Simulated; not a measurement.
# CHBe (doublet): BHLYP, wB97M-V, HSE06, B2PLYP over a scan of the angle Be2–C1–H3, 6-31G, part 2 of 3

Gaussian basis; 6-31G, all electrons in the functionals, frozen cores in the correlation of double hybrids and RPA. Earlier steps stand in the parts before.

**14. wB97M-V, 155.1°**

The input, in.yaml:

```yaml
crystal:
  periodic: [false, false, false]
  atoms:
    - {symbol: C, position_ang: [-0.194453, 0.000000, 0.176581]}
    - {symbol: Be, position_ang: [0.155705, 0.000000, -1.409425]}
    - {symbol: H, position_ang: [0.038748, 0.000000, 1.232844]}
basis:
  gaussian: {orbitals: 6-31G}
magnetization: {spin_polarized: true, initial_magnetization: 1}
hamiltonian: {xc: {name: wB97M-V}}
output: {forces: true, orbitals: {seedname: orbitals}}
```

Started as:

```
> dft run in.yaml --threads 1 --pin off --events-out ev --progress --plain --max-ram 2393MiB
```

The log of the run:

```text
Functional definition: wB97M-V
  name "wB97M-V"
  cite "Mardirossian & Head-Gordon, J. Chem. Phys. 144, 214110 (2016) doi:10.1063/1.4952647"
  cite "Becke, J. Chem. Phys. 107, 8554 (1997) doi:10.1063/1.475007"
  cite "Vydrov & Van Voorhis, J. Chem. Phys. 133, 244103 (2010) doi:10.1063/1.3521275"
  # Of w^i u^j: cxij and so on, Table III.
  parameter omega = 0.3/bohr
  parameter cx = 0.15
  parameter cx01 = 1.007
  parameter cx10 = 0.259
  parameter css00 = 0.443
  parameter css04 = -1.437
  parameter css10 = -4.535
  parameter css20 = -3.390
  parameter css43 = 4.278
  parameter cos00 = 1.000
  parameter cos10 = 1.358
  parameter cos20 = 2.924
  parameter cos21 = -8.812
  parameter cos60 = -1.390
  parameter cos61 = 9.142
  parameter b = 6.0
  parameter c = 0.01
  gx(w, u) = 1 - cx + cx01*u + cx10*w
  gss(w, u) = css00 + css04*u^4 + css10*w + css20*w^2 + css43*w^4*u^3
  gos(w, u) = cos00 + cos10*w + (cos20 + cos21*u)*w^2 + (cos60 + cos61*u)*w^6
  exchange = spin_sum(e_x_unif_sr(omega)*gx(b97_w, b97_u_x)) + cx*exact_x_sr(omega) + exact_x_lr(omega)
  correlation = spin_sum(e_c_pw_mod_same_spin*gss(b97_w, b97_u_same))
      + integral(e_c_pw_mod_opposite_spin*gos(b97_w_opposite, b97_u_opposite)) + vv10(b, c)
284 factors; integrals over basis functions are off by at most 2.5e-4 eV
98 factors; integrals over basis functions are off by at most 3.5e-5 eV
mean field evaluation 1: about -1442.8173 eV, gradient 2.3e1 eV
mean field evaluation 2: about -1438.3400 eV, gradient 3.4e1 eV
mean field evaluation 4: about -1447.1460 eV, gradient 1.1e0 eV
mean field evaluation 8: about -1447.1251 eV, gradient 1.8e-1 eV
mean field evaluation 16: about -1447.9670 eV, gradient 5.4e-4 eV
mean field evaluation 32: about -1447.4703 eV, gradient 8.0e-6 eV
mean field -1447.96695164 eV, -53.2118040056 hartree, gradient 1.9e-5 eV, S^2 1.715973; 8 other end points of the search recorded, 0 dependent functions left out
the calculation of the forces begins
reference -1447.96697818 eV, -53.2118049808 hartree; 6, 5 occupied and 14, 15 virtual orbitals, 284 factors
Total energy: -1447.96697818 eV, -53.2118049808 hartree
Atom 0 at    -0.194453     0.000000     0.176581 Å, force     0.198794    -0.000000    -0.067062 eV/Å
Atom 1 at     0.155705     0.000000    -1.409425 Å, force    -0.075541     0.000000    -0.222479 eV/Å
Atom 2 at     0.038748     0.000000     1.232844 Å, force    -0.123254     0.000000     0.289541 eV/Å
Dipole moment:    -0.018628     0.000000     0.104475 e Å
```

Wall time 2.9 s (1 thread of AMD EPYC 9B45, shared host).

From the report: ⟨S²⟩ of the determinant 1.716 (pure doublet: 0.75). The determinant is far from a pure spin state, so its energy mixes those of several spin states (harmless only where they are near-degenerate, as at dissociation).

**15. wB97M-V, 180.0°**

The input, in.yaml:

```yaml
crystal:
  periodic: [false, false, false]
  atoms:
    - {symbol: C, position_ang: [0.000000, 0.000000, 0.180833]}
    - {symbol: Be, position_ang: [0.000000, 0.000000, -1.443367]}
    - {symbol: H, position_ang: [0.000000, 0.000000, 1.262533]}
basis:
  gaussian: {orbitals: 6-31G}
magnetization: {spin_polarized: true, initial_magnetization: 1}
hamiltonian: {xc: {name: wB97M-V}}
output: {orbitals: {seedname: orbitals}}
```

The command is unchanged.

The log of the run (excerpt; [...] marks lines left out):

```text
Functional definition: wB97M-V
  name "wB97M-V"
  cite "Mardirossian & Head-Gordon, J. Chem. Phys. 144, 214110 (2016) doi:10.1063/1.4952647"
  cite "Becke, J. Chem. Phys. 107, 8554 (1997) doi:10.1063/1.475007"
  cite "Vydrov & Van Voorhis, J. Chem. Phys. 133, 244103 (2010) doi:10.1063/1.3521275"
  # Of w^i u^j: cxij and so on, Table III.
[...]
  gx(w, u) = 1 - cx + cx01*u + cx10*w
[...]
284 factors; integrals over basis functions are off by at most 2.3e-4 eV
98 factors; integrals over basis functions are off by at most 3.6e-5 eV
[...]
mean field -1448.00804806 eV, -53.2133142712 hartree, gradient 6.9e-6 eV, S^2 1.754231; 4 other end points of the search recorded, 0 dependent functions left out
reference -1448.00807431 eV, -53.2133152357 hartree; 6, 5 occupied and 14, 15 virtual orbitals, 284 factors
Total energy: -1448.00807431 eV, -53.2133152357 hartree
```

Wall time 1.7 s (1 thread of AMD EPYC 9B45, shared host).

From the report: ⟨S²⟩ of the determinant 1.754 (pure doublet: 0.75). The determinant is far from a pure spin state, so its energy mixes those of several spin states (harmless only where they are near-degenerate, as at dissociation).

**16. HSE06, 70.1°**

The input, in.yaml:

```yaml
crystal:
  periodic: [false, false, false]
  atoms:
    - {symbol: C, position_ang: [-0.584438, 0.000000, 0.353146]}
    - {symbol: Be, position_ang: [0.745216, 0.000000, -0.579618]}
    - {symbol: H, position_ang: [0.301097, 0.000000, 0.974356]}
basis:
  gaussian: {orbitals: 6-31G}
magnetization: {spin_polarized: true, initial_magnetization: 1}
hamiltonian: {xc: {name: HSE06}}
```

The command is unchanged.

The log of the run (excerpt; [...] marks lines left out):

```text
Functional definition: HSE06
  name "HSE06"
  cite "Heyd, Scuseria & Ernzerhof, J. Chem. Phys. 118, 8207 (2003) doi:10.1063/1.1564060"
  cite "Krukau, Vydrov, Izmaylov & Scuseria, J. Chem. Phys. 125, 224106 (2006) doi:10.1063/1.2404663"
  cite "Heyd & Scuseria, J. Chem. Phys. 120, 7274 (2004) doi:10.1063/1.1668634"
  cite "Ernzerhof & Perdew, J. Chem. Phys. 109, 3313 (1998) doi:10.1063/1.476928"
[...]
284 factors; integrals over basis functions are off by at most 2.7e-4 eV
44 factors; integrals over basis functions are off by at most 3.6e-6 eV
[...]
mean field -1445.49184576 eV, -53.1208455421 hartree, gradient 1.5e-5 eV, S^2 1.449247; 1 other end points of the search recorded, 0 dependent functions left out
reference -1445.49187242 eV, -53.1208465220 hartree; 6, 5 occupied and 14, 15 virtual orbitals, 284 factors
Total energy: -1445.49187242 eV, -53.1208465220 hartree
```

It took 0.48 s on 1 thread of AMD EPYC 9B45, shared host.

From the report: ⟨S²⟩ of the determinant 1.449 (pure doublet: 0.75). The determinant is far from a pure spin state, so its energy mixes those of several spin states (harmless only where they are near-degenerate, as at dissociation).

**17. HSE06, 90.5°**

The input, in.yaml:

```yaml
crystal:
  periodic: [false, false, false]
  atoms:
    - {symbol: C, position_ang: [-0.502598, 0.000000, 0.436711]}
    - {symbol: Be, position_ang: [0.640862, 0.000000, -0.716773]}
    - {symbol: H, position_ang: [0.258934, 0.000000, 1.204918]}
basis:
  gaussian: {orbitals: 6-31G}
magnetization: {spin_polarized: true, initial_magnetization: 1}
hamiltonian: {xc: {name: HSE06}}
```

The command is unchanged.

The log of the run (excerpt; [...] marks lines left out):

```text
Functional definition: HSE06
  name "HSE06"
  cite "Heyd, Scuseria & Ernzerhof, J. Chem. Phys. 118, 8207 (2003) doi:10.1063/1.1564060"
  cite "Krukau, Vydrov, Izmaylov & Scuseria, J. Chem. Phys. 125, 224106 (2006) doi:10.1063/1.2404663"
  cite "Heyd & Scuseria, J. Chem. Phys. 120, 7274 (2004) doi:10.1063/1.1668634"
  cite "Ernzerhof & Perdew, J. Chem. Phys. 109, 3313 (1998) doi:10.1063/1.476928"
[...]
284 factors; integrals over basis functions are off by at most 2.8e-4 eV
45 factors; integrals over basis functions are off by at most 5.6e-6 eV
[...]
mean field -1446.03288526 eV, -53.1407283772 hartree, gradient 2.5e-5 eV, S^2 1.501570; 2 other end points of the search recorded, 0 dependent functions left out
reference -1446.03291152 eV, -53.1407293421 hartree; 6, 5 occupied and 14, 15 virtual orbitals, 284 factors
Total energy: -1446.03291152 eV, -53.1407293421 hartree
```

Run time: 0.51 s. Hardware: 1 thread of AMD EPYC 9B45, shared host.

From the report: ⟨S²⟩ of the determinant 1.502 (pure doublet: 0.75). The determinant is far from a pure spin state, so its energy mixes those of several spin states (harmless only where they are near-degenerate, as at dissociation).

**18. HSE06, 105.5°**

The input, in.yaml:

```yaml
crystal:
  periodic: [false, false, false]
  atoms:
    - {symbol: C, position_ang: [-0.432121, 0.000000, 0.489481]}
    - {symbol: Be, position_ang: [0.550997, 0.000000, -0.803385]}
    - {symbol: H, position_ang: [0.222625, 0.000000, 1.350517]}
basis:
  gaussian: {orbitals: 6-31G}
magnetization: {spin_polarized: true, initial_magnetization: 1}
hamiltonian: {xc: {name: HSE06}}
```

Same command.

The log of the run (excerpt; [...] marks lines left out):

```text
Functional definition: HSE06
  name "HSE06"
  cite "Heyd, Scuseria & Ernzerhof, J. Chem. Phys. 118, 8207 (2003) doi:10.1063/1.1564060"
  cite "Krukau, Vydrov, Izmaylov & Scuseria, J. Chem. Phys. 125, 224106 (2006) doi:10.1063/1.2404663"
  cite "Heyd & Scuseria, J. Chem. Phys. 120, 7274 (2004) doi:10.1063/1.1668634"
  cite "Ernzerhof & Perdew, J. Chem. Phys. 109, 3313 (1998) doi:10.1063/1.476928"
[...]
284 factors; integrals over basis functions are off by at most 2.7e-4 eV
45 factors; integrals over basis functions are off by at most 6.0e-6 eV
[...]
mean field -1446.34120293 eV, -53.1520588424 hartree, gradient 1.4e-5 eV, S^2 1.557816; 1 other end points of the search recorded, 0 dependent functions left out
reference -1446.34122901 eV, -53.1520598009 hartree; 6, 5 occupied and 14, 15 virtual orbitals, 284 factors
Total energy: -1446.34122901 eV, -53.1520598009 hartree
```

Run time: 0.6 s. Hardware: 1 thread of AMD EPYC 9B45, shared host.

From the report: ⟨S²⟩ of the determinant 1.558 (pure doublet: 0.75). The determinant is far from a pure spin state, so its energy mixes those of several spin states (harmless only where they are near-degenerate, as at dissociation).

**19. HSE06, 120.3°**

The input, in.yaml:

```yaml
crystal:
  periodic: [false, false, false]
  atoms:
    - {symbol: C, position_ang: [-0.355332, 0.000000, 0.533344]}
    - {symbol: Be, position_ang: [0.453083, 0.000000, -0.875376]}
    - {symbol: H, position_ang: [0.183064, 0.000000, 1.471536]}
basis:
  gaussian: {orbitals: 6-31G}
magnetization: {spin_polarized: true, initial_magnetization: 1}
hamiltonian: {xc: {name: HSE06}}
```

Same command.

The log of the run (excerpt; [...] marks lines left out):

```text
Functional definition: HSE06
  name "HSE06"
  cite "Heyd, Scuseria & Ernzerhof, J. Chem. Phys. 118, 8207 (2003) doi:10.1063/1.1564060"
  cite "Krukau, Vydrov, Izmaylov & Scuseria, J. Chem. Phys. 125, 224106 (2006) doi:10.1063/1.2404663"
  cite "Heyd & Scuseria, J. Chem. Phys. 120, 7274 (2004) doi:10.1063/1.1668634"
  cite "Ernzerhof & Perdew, J. Chem. Phys. 109, 3313 (1998) doi:10.1063/1.476928"
[...]
284 factors; integrals over basis functions are off by at most 2.7e-4 eV
44 factors; integrals over basis functions are off by at most 3.5e-6 eV
[...]
mean field -1446.56280562 eV, -53.1602025911 hartree, gradient 8.9e-6 eV, S^2 1.614994; 2 other end points of the search recorded, 0 dependent functions left out
reference -1446.56283126 eV, -53.1602035332 hartree; 6, 5 occupied and 14, 15 virtual orbitals, 284 factors
Total energy: -1446.56283126 eV, -53.1602035332 hartree
```

Wall time 0.51 s (1 thread of AMD EPYC 9B45, shared host).

From the report: ⟨S²⟩ of the determinant 1.615 (pure doublet: 0.75). The determinant is far from a pure spin state, so its energy mixes those of several spin states (harmless only where they are near-degenerate, as at dissociation).

**20. HSE06, 143.4°**

The input, in.yaml:

```yaml
crystal:
  periodic: [false, false, false]
  atoms:
    - {symbol: C, position_ang: [-0.224160, 0.000000, 0.583825]}
    - {symbol: Be, position_ang: [0.285826, 0.000000, -0.958232]}
    - {symbol: H, position_ang: [0.115485, 0.000000, 1.610819]}
basis:
  gaussian: {orbitals: 6-31G}
magnetization: {spin_polarized: true, initial_magnetization: 1}
hamiltonian: {xc: {name: HSE06}}
```

Launched as before.

The log of the run (excerpt; [...] marks lines left out):

```text
Functional definition: HSE06
  name "HSE06"
  cite "Heyd, Scuseria & Ernzerhof, J. Chem. Phys. 118, 8207 (2003) doi:10.1063/1.1564060"
  cite "Krukau, Vydrov, Izmaylov & Scuseria, J. Chem. Phys. 125, 224106 (2006) doi:10.1063/1.2404663"
  cite "Heyd & Scuseria, J. Chem. Phys. 120, 7274 (2004) doi:10.1063/1.1668634"
  cite "Ernzerhof & Perdew, J. Chem. Phys. 109, 3313 (1998) doi:10.1063/1.476928"
[...]
284 factors; integrals over basis functions are off by at most 2.6e-4 eV
44 factors; integrals over basis functions are off by at most 5.7e-6 eV
[...]
mean field -1446.75741632 eV, -53.1673544025 hartree, gradient 1.8e-5 eV, S^2 1.696163; 4 other end points of the search recorded, 0 dependent functions left out
reference -1446.75744156 eV, -53.1673553299 hartree; 6, 5 occupied and 14, 15 virtual orbitals, 284 factors
Total energy: -1446.75744156 eV, -53.1673553299 hartree
```

It took 0.54 s on 1 thread of AMD EPYC 9B45, shared host.

From the report: ⟨S²⟩ of the determinant 1.696 (pure doublet: 0.75). The determinant is far from a pure spin state, so its energy mixes those of several spin states (harmless only where they are near-degenerate, as at dissociation).

**21. HSE06, 155.1°**

The input, in.yaml:

```yaml
crystal:
  periodic: [false, false, false]
  atoms:
    - {symbol: C, position_ang: [-0.194453, 0.000000, 0.176581]}
    - {symbol: Be, position_ang: [0.155705, 0.000000, -1.409425]}
    - {symbol: H, position_ang: [0.038748, 0.000000, 1.232844]}
basis:
  gaussian: {orbitals: 6-31G}
magnetization: {spin_polarized: true, initial_magnetization: 1}
hamiltonian: {xc: {name: HSE06}}
```

Launched as before.

The log of the run (excerpt; [...] marks lines left out):

```text
Functional definition: HSE06
  name "HSE06"
  cite "Heyd, Scuseria & Ernzerhof, J. Chem. Phys. 118, 8207 (2003) doi:10.1063/1.1564060"
  cite "Krukau, Vydrov, Izmaylov & Scuseria, J. Chem. Phys. 125, 224106 (2006) doi:10.1063/1.2404663"
  cite "Heyd & Scuseria, J. Chem. Phys. 120, 7274 (2004) doi:10.1063/1.1668634"
  cite "Ernzerhof & Perdew, J. Chem. Phys. 109, 3313 (1998) doi:10.1063/1.476928"
[...]
284 factors; integrals over basis functions are off by at most 2.5e-4 eV
44 factors; integrals over basis functions are off by at most 4.8e-6 eV
[...]
mean field -1446.80430800 eV, -53.1690776399 hartree, gradient 1.4e-5 eV, S^2 1.727388; 8 other end points of the search recorded, 0 dependent functions left out
reference -1446.80433295 eV, -53.1690785567 hartree; 6, 5 occupied and 14, 15 virtual orbitals, 284 factors
Total energy: -1446.80433295 eV, -53.1690785567 hartree
```

It took 0.75 s on 1 thread of AMD EPYC 9B45, shared host.

From the report: ⟨S²⟩ of the determinant 1.727 (pure doublet: 0.75). The determinant is far from a pure spin state, so its energy mixes those of several spin states (harmless only where they are near-degenerate, as at dissociation).

**22. HSE06, 180.0°**

The input, in.yaml:

```yaml
crystal:
  periodic: [false, false, false]
  atoms:
    - {symbol: C, position_ang: [0.000000, 0.000000, 0.180833]}
    - {symbol: Be, position_ang: [0.000000, 0.000000, -1.443367]}
    - {symbol: H, position_ang: [0.000000, 0.000000, 1.262533]}
basis:
  gaussian: {orbitals: 6-31G}
magnetization: {spin_polarized: true, initial_magnetization: 1}
hamiltonian: {xc: {name: HSE06}}
```

Launched as before.

The log of the run (excerpt; [...] marks lines left out):

```text
Functional definition: HSE06
  name "HSE06"
  cite "Heyd, Scuseria & Ernzerhof, J. Chem. Phys. 118, 8207 (2003) doi:10.1063/1.1564060"
  cite "Krukau, Vydrov, Izmaylov & Scuseria, J. Chem. Phys. 125, 224106 (2006) doi:10.1063/1.2404663"
  cite "Heyd & Scuseria, J. Chem. Phys. 120, 7274 (2004) doi:10.1063/1.1668634"
  cite "Ernzerhof & Perdew, J. Chem. Phys. 109, 3313 (1998) doi:10.1063/1.476928"
[...]
284 factors; integrals over basis functions are off by at most 2.3e-4 eV
44 factors; integrals over basis functions are off by at most 6.0e-6 eV
[...]
mean field -1446.83750896 eV, -53.1702977525 hartree, gradient 1.8e-5 eV, S^2 1.756090; 5 other end points of the search recorded, 0 dependent functions left out
reference -1446.83753413 eV, -53.1702986777 hartree; 6, 5 occupied and 14, 15 virtual orbitals, 284 factors
Total energy: -1446.83753413 eV, -53.1702986777 hartree
```

Run time: 0.72 s. Hardware: 1 thread of AMD EPYC 9B45, shared host.

From the report: ⟨S²⟩ of the determinant 1.756 (pure doublet: 0.75). The determinant is far from a pure spin state, so its energy mixes those of several spin states (harmless only where they are near-degenerate, as at dissociation).

**23. B2PLYP, 70.1°**

The input, in.yaml:

```yaml
crystal:
  periodic: [false, false, false]
  atoms:
    - {symbol: C, position_ang: [-0.584438, 0.000000, 0.353146]}
    - {symbol: Be, position_ang: [0.745216, 0.000000, -0.579618]}
    - {symbol: H, position_ang: [0.301097, 0.000000, 0.974356]}
basis:
  gaussian: {orbitals: 6-31G}
magnetization: {spin_polarized: true, initial_magnetization: 1}
hamiltonian: {xc: {name: B2PLYP}}
correlation: {electrons: outside_noble_gas}
```

Launched as before.

The log of the run (excerpt; [...] marks lines left out):

```text
Functional definition: B2PLYP
  name "B2PLYP"
  cite "Grimme, J. Chem. Phys. 124, 034108 (2006) doi:10.1063/1.2148954"
  cite "Becke, Phys. Rev. A 38, 3098 (1988) doi:10.1103/PhysRevA.38.3098"
  cite "Lee, Yang & Parr, Phys. Rev. B 37, 785 (1988) doi:10.1103/PhysRevB.37.785"
[...]
284 factors; integrals over basis functions are off by at most 2.7e-4 eV
[...]
mean field -1444.73251599 eV, -53.0929406877 hartree, gradient 4.3e-6 eV, S^2 1.591476; 4 other end points of the search recorded, 0 dependent functions left out
2 core orbitals not correlated: weight in the atoms' cores, before any rotation towards them, 1.000 or more for the frozen orbitals, at most 0.000 for the correlated occupied ones
reference -1444.73262769 eV, -53.0929447926 hartree; 4, 3 occupied and 14, 15 virtual orbitals, 284 factors
second order -2.52974074 eV of doubles, -0.00000000 eV of singles
Total energy: -1445.41565769 eV, -53.1180456822 hartree
```

It took 0.63 s on 1 thread of AMD EPYC 9B45, shared host.

From the report: ⟨S²⟩ of the determinant 1.591 (pure doublet: 0.75). The determinant is far from a pure spin state, so its energy mixes those of several spin states (harmless only where they are near-degenerate, as at dissociation).

**24. B2PLYP, 90.5°**

The input, in.yaml:

```yaml
crystal:
  periodic: [false, false, false]
  atoms:
    - {symbol: C, position_ang: [-0.502598, 0.000000, 0.436711]}
    - {symbol: Be, position_ang: [0.640862, 0.000000, -0.716773]}
    - {symbol: H, position_ang: [0.258934, 0.000000, 1.204918]}
basis:
  gaussian: {orbitals: 6-31G}
magnetization: {spin_polarized: true, initial_magnetization: 1}
hamiltonian: {xc: {name: B2PLYP}}
correlation: {electrons: outside_noble_gas}
```

The command is unchanged.

The log of the run (excerpt; [...] marks lines left out):

```text
Functional definition: B2PLYP
  name "B2PLYP"
  cite "Grimme, J. Chem. Phys. 124, 034108 (2006) doi:10.1063/1.2148954"
  cite "Becke, Phys. Rev. A 38, 3098 (1988) doi:10.1103/PhysRevA.38.3098"
  cite "Lee, Yang & Parr, Phys. Rev. B 37, 785 (1988) doi:10.1103/PhysRevB.37.785"
[...]
284 factors; integrals over basis functions are off by at most 2.8e-4 eV
[...]
mean field -1445.34520928 eV, -53.1154567510 hartree, gradient 4.6e-6 eV, S^2 1.615403; 4 other end points of the search recorded, 0 dependent functions left out
2 core orbitals not correlated: weight in the atoms' cores, before any rotation towards them, 1.000 or more for the frozen orbitals, at most 0.000 for the correlated occupied ones
reference -1445.34532022 eV, -53.1154608279 hartree; 4, 3 occupied and 14, 15 virtual orbitals, 284 factors
second order -2.31426684 eV of doubles, -0.00000000 eV of singles
Total energy: -1445.97017227 eV, -53.1384237171 hartree
```

Wall time 0.75 s (1 thread of AMD EPYC 9B45, shared host).

From the report: ⟨S²⟩ of the determinant 1.615 (pure doublet: 0.75). The determinant is far from a pure spin state, so its energy mixes those of several spin states (harmless only where they are near-degenerate, as at dissociation).

**25. B2PLYP, 105.5°**

The input, in.yaml:

```yaml
crystal:
  periodic: [false, false, false]
  atoms:
    - {symbol: C, position_ang: [-0.432121, 0.000000, 0.489481]}
    - {symbol: Be, position_ang: [0.550997, 0.000000, -0.803385]}
    - {symbol: H, position_ang: [0.222625, 0.000000, 1.350517]}
basis:
  gaussian: {orbitals: 6-31G}
magnetization: {spin_polarized: true, initial_magnetization: 1}
hamiltonian: {xc: {name: B2PLYP}}
correlation: {electrons: outside_noble_gas}
```

The command is unchanged.

The log of the run (excerpt; [...] marks lines left out):

```text
Functional definition: B2PLYP
  name "B2PLYP"
  cite "Grimme, J. Chem. Phys. 124, 034108 (2006) doi:10.1063/1.2148954"
  cite "Becke, Phys. Rev. A 38, 3098 (1988) doi:10.1103/PhysRevA.38.3098"
  cite "Lee, Yang & Parr, Phys. Rev. B 37, 785 (1988) doi:10.1103/PhysRevB.37.785"
[...]
284 factors; integrals over basis functions are off by at most 2.7e-4 eV
[...]
mean field -1445.69924364 eV, -53.1284672737 hartree, gradient 4.2e-6 eV, S^2 1.645989; 3 other end points of the search recorded, 0 dependent functions left out
2 core orbitals not correlated: weight in the atoms' cores, before any rotation towards them, 1.000 or more for the frozen orbitals, at most 0.000 for the correlated occupied ones
reference -1445.69935321 eV, -53.1284713002 hartree; 4, 3 occupied and 14, 15 virtual orbitals, 284 factors
second order -2.19991401 eV of doubles, -0.00000000 eV of singles
Total energy: -1446.29332999 eV, -53.1502995444 hartree
```

Wall time 0.6 s (1 thread of AMD EPYC 9B45, shared host).

From the report: ⟨S²⟩ of the determinant 1.646 (pure doublet: 0.75). The determinant is far from a pure spin state, so its energy mixes those of several spin states (harmless only where they are near-degenerate, as at dissociation).

(Continued in part 3 of 3.)
